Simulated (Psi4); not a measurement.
# wB97M-V/def2-SVPD run of C3HN (cyanoacetylene)

What is the vertical singlet–triplet gap of C3HN (cyanoacetylene) at wB97M-V/def2-SVPD? 

The calculation is run with Psi4 1.11.

2 further runs of the same task are left out: 2 set aside as unsound or not needed.

**Experimental background.**

From NIST CCCBDB, for the gas: dipole moment 3.72 D.

The results are compared with them further down.

**1. The system as given**

The species is C3HN (5 atoms), meant as a singlet with charge 0. As SMILES, `C#CC#N`. The coordinates come from a PBE0-D4/def2-TZVP relaxation.

Bond lengths: C1–C2 1.201 Å, C2–C3 1.369 Å, C3–N4 1.154 Å, C1–H5 1.066 Å. Angles: C1–C2–C3 180.0°, C2–C3–N4 180.0°, C2–C1–H5 179.9°.

**2. The energy at wB97M-V/def2-SVPD**

c3hn.xyz reads:

```xyz
5
C3HN
C     -0.137800     1.253000     0.148800
C     -0.000300     0.068900     0.002100
C      0.157500    -1.280600    -0.165000
N      0.291100    -2.418400    -0.305600
H     -0.260600     2.303500     0.278300
```

run_ase.py reads:

```python
import numpy as np
from ase.calculators.psi4 import Psi4
from ase.io import read

mol = read('c3hn.xyz')
calc = Psi4(atoms=mol, method='wb97m-v', basis='def2-SVPD', memory='1600MB', num_threads=1, charge=0, multiplicity=1, label='calc')
calc.psi4.set_options({'puream': True, 'e_convergence': 1e-09, 'd_convergence': 1e-08, 'scf_type': 'pk', 'dft_radial_points': 99, 'dft_spherical_points': 590})
mol.calc = calc

print(f'energy: {mol.get_potential_energy():.6f} eV')
```

Run with:

```console
python run_ase.py
```

calc.dat:

```text
=> Loading Basis Set <=

    Name: DEF2-SVPD
    Role: ORBITAL
    Keyword: BASIS

         ---------------------------------------------------------
                                   SCF
                              RKS Reference
                        1 Threads,   1525 MiB Core
         ---------------------------------------------------------

  ==> Geometry <==

    Molecular point group: c1
    Full point group: C1

    Geometry (in Angstrom), charge = 0, multiplicity = 1:

       Center              X                  Y                   Z               Mass
    ------------   -----------------  -----------------  -----------------  -----------------
         C           -0.217125315094     1.861652460492     0.230509238378    12.000000000000
         C           -0.079625315094     0.677552460492     0.083809238378    12.000000000000
         C            0.078174684906    -0.671947539508    -0.083290761622    12.000000000000
         N            0.211774684906    -1.809747539508    -0.223890761622    14.003074004430
         H           -0.339925315094     2.912152460492     0.360009238378     1.007825032230

  Running in c1 symmetry.

  Rotational constants: A = 2142890.72636  B =      0.15322  C =      0.15322 [cm^-1]
  Rotational constants: A = 64242247808.19424  B =   4593.39162  C =   4593.39132 [MHz]
  Nuclear repulsion =   77.250015080974137

  Charge       = 0
  Multiplicity = 1
  Electrons    = 26
  Nalpha       = 13
  Nbeta        = 13

  ==> Algorithm <==

  SCF Algorithm Type is PK.
  DIIS enabled.
  MOM disabled.
  Fractional occupation disabled.
  Guess Type is SAD.
  Energy threshold   = 1.00e-09
  Density threshold  = 1.00e-08
  Integral threshold = 1.00e-12

  ==> Primary Basis <==

  Basis Set: DEF2-SVPD
    Blend: DEF2-SVPD
    Number of shells: 36
    Number of basis functions: 88
    Number of Cartesian functions: 96
    Spherical Harmonics?: true
    Max angular momentum: 2

  ==> DFT Potential <==

   => LibXC <=

    Version 7.1.2

   => Composite Functional: WB97M-V <=

    wB97M-V Hyb-GGA Exchange-Correlation Functional

    Deriv               =              1
    GGA                 =           TRUE
    Meta                =           TRUE

    Exchange Hybrid     =           TRUE
    MP2 Hybrid          =          FALSE

   => Exchange-Correlation Functionals <=

    1.0000   wB97M-V exchange-correlation functional

   => Exact (HF) Exchange <=

    0.8500            HF,LR [omega = 0.3000]
    0.1500               HF

   => LibXC Density Thresholds  <==

    XC_HYB_MGGA_XC_WB97M_V:  1.00E-13

   => VV10 Non-Local Parameters <=

    VV10 B              =     6.0000E+00
    VV10 C              =     1.0000E-02

   => Molecular Quadrature <=

    Radial Scheme          =       TREUTLER
    Pruning Scheme         =           NONE
    Nuclear Scheme         =       TREUTLER

    Blocking Scheme        =         OCTREE
    BS radius alpha        =              1
    Pruning alpha          =              1
    Radial Points          =             99
    Spherical Points       =            590
    Total Points           =         281040
    Total Blocks           =           2051
    Max Points             =            256
    Max Functions          =             87
    Weights Tolerance      =       1.00E-15

  ==> Integral Setup <==

  Using in-core PK algorithm.
   Calculation information:
      Number of atoms:                   5
      Number of AO shells:              36
      Number of primitives:             62
      Number of atomic orbitals:        96
      Number of basis functions:        88

      Integral cutoff                 1.00e-12
      Number of threads:                 1

  Performing in-core PK
  Using 23008458 doubles for integral storage.
  We computed 212976 shell quartets total.
  Whereas there are 222111 unique shell quartets.

  Computing range-separated integrals for PK
  We computed 212976 wK shell quartets total.
  Whereas there are 222111 wK unique shell quartets.

  ==> DiskJK: Disk-Based J/K Matrices <==

    J tasked:                  Yes
    K tasked:                  Yes
    wK tasked:                 Yes
    Omega:               3.000E-01
    Memory [MiB]:              457
    Schwarz Cutoff:          1E-12

  Cached 33.3% of DFT collocation blocks in 0.518 [GiB].

  Minimum eigenvalue in the overlap matrix is 2.5289247073E-05.
  Reciprocal condition number of the overlap matrix is 3.6072437949E-06.
    Using symmetric orthogonalization.

  ==> Pre-Iterations <==

  SCF Guess: Superposition of Atomic Densities via on-the-fly atomic UHF (no occupation information).

   -------------------------
    Irrep   Nso     Nmo
   -------------------------
     A         88      88
   -------------------------
    Total      88      88
   -------------------------

  ==> Iterations <==

                        Total Energy        Delta E     RMS |[F,P]|

   @RKS iter SAD:  -168.38008033825417   -1.68380e+02   0.00000e+00
   @RKS iter   1:  -169.30126864608545   -9.21188e-01   4.91450e-03 ADIIS/DIIS
   @RKS iter   2:  -169.30506416082309   -3.79551e-03   5.16103e-03 ADIIS/DIIS
   @RKS iter   3:  -169.38803789611305   -8.29737e-02   1.19507e-03 ADIIS/DIIS
   @RKS iter   4:  -169.39317140395966   -5.13351e-03   1.90744e-04 ADIIS/DIIS
   @RKS iter   5:  -169.39328880981384   -1.17406e-04   9.48717e-05 DIIS
   @RKS iter   6:  -169.39332235976445   -3.35500e-05   2.14862e-05 DIIS
   @RKS iter   7:  -169.39332467887164   -2.31911e-06   5.16100e-06 DIIS
   @RKS iter   8:  -169.39332484114749   -1.62276e-07   6.16742e-07 DIIS
   @RKS iter   9:  -169.39332484490961   -3.76212e-09   8.18294e-08 DIIS
   @RKS iter  10:  -169.39332484496344   -5.38307e-11   1.49433e-08 DIIS
   @RKS iter  11:  -169.39332484496504   -1.59162e-12   1.79212e-09 DIIS
  Energy and wave function converged.

  ==> Post-Iterations <==

   Electrons on quadrature grid:
      Ntotal   =   26.0000000160 ; deviation = 1.601e-08

    Orbital Energies [Eh]
    ---------------------

    Doubly Occupied:

       1A    -14.551560     2A    -10.434799     3A    -10.425163
       4A    -10.421821     5A     -1.053650     6A     -0.931991
       7A     -0.796189     8A     -0.668760     9A     -0.519869
      10A     -0.519869    11A     -0.500379    12A     -0.413232
      13A     -0.413232

    Virtual:

      14A      0.020637    15A      0.020637    16A      0.053891
      17A      0.083580    18A      0.138124    19A      0.192945
      20A      0.192945    21A      0.219991    22A      0.256231
      23A      0.256232    24A      0.271283    25A      0.271283
      26A      0.296584    27A      0.297848    28A      0.297855
      29A      0.310336    30A      0.348511    31A      0.350639
      32A      0.350640    33A      0.374962    34A      0.376249
      35A      0.376250    36A      0.412701    37A      0.490828
      38A      0.490832    39A      0.501136    40A      0.501136
      41A      0.536235    42A      0.615271    43A      0.676675
      44A      0.676676    45A      0.691614    46A      0.691618
      47A      0.695402    48A      0.756849    49A      0.756850
      50A      0.850156    51A      1.003173    52A      1.003175
      53A      1.007406    54A      1.094959    55A      1.099224
      56A      1.099226    57A      1.142395    58A      1.205134
      59A      1.216947    60A      1.277014    61A      1.334309
      62A      1.334309    63A      1.497597    64A      1.534015
      65A      1.534023    66A      1.640676    67A      1.693105
      68A      1.693106    69A      1.721206    70A      1.730155
      71A      1.730171    72A      1.841199    73A      1.841200
      74A      2.085349    75A      2.085349    76A      2.099742
      77A      2.099743    78A      2.297197    79A      2.532008
      80A      2.532010    81A      2.729914    82A      2.729919
      83A      2.771904    84A      3.271382    85A      3.304878
      86A      3.304883    87A      3.689564    88A      4.177070

    Final Occupation by Irrep:
              A
    DOCC [    13 ]
    NA   [    13 ]
    NB   [    13 ]

  @RKS Final Energy:  -169.39332484496504

   => Energetics <=

    Nuclear Repulsion Energy =             77.2500150809741370
    One-Electron Energy =                -379.5896454183571223
    Two-Electron Energy =                 149.4455429909436077
    DFT Exchange-Correlation Energy =     -16.6051185749580448
    Empirical Dispersion Energy =           0.0000000000000000
    VV10 Nonlocal Energy =                  0.1058810764323717
    Total Energy =                       -169.3933248449650364

Computation Completed

Properties will be evaluated at   0.000000,   0.000000,   0.000000 [a0]

Properties computed using the SCF density matrix

 Multipole Moments:

 ------------------------------------------------------------------------------------
     Multipole            Electronic (a.u.)      Nuclear  (a.u.)        Total (a.u.)
 ------------------------------------------------------------------------------------

 L = 1.  Multiply by 2.5417464519 to convert [e a0] to [Debye]
 Dipole X            :          0.1427864           -0.3192847           -0.1764983
 Dipole Y            :         -1.2272417            2.7353105            1.5080687
 Dipole Z            :         -0.1517849            0.3381480            0.1863630
 Magnitude           :                                                    1.5297562

 ------------------------------------------------------------------------------------

	total time  =        153 seconds =       2.55 minutes
```

On the terminal:

```text
energy: -4609.427152 eV
```

It took 2.6 min on 1 thread of Intel Xeon Platinum 8259CL at 2.50GHz (Skylake/Cascade Lake), shared host; peak memory 0.94 GiB.

(Continued in part 2 of 2.)
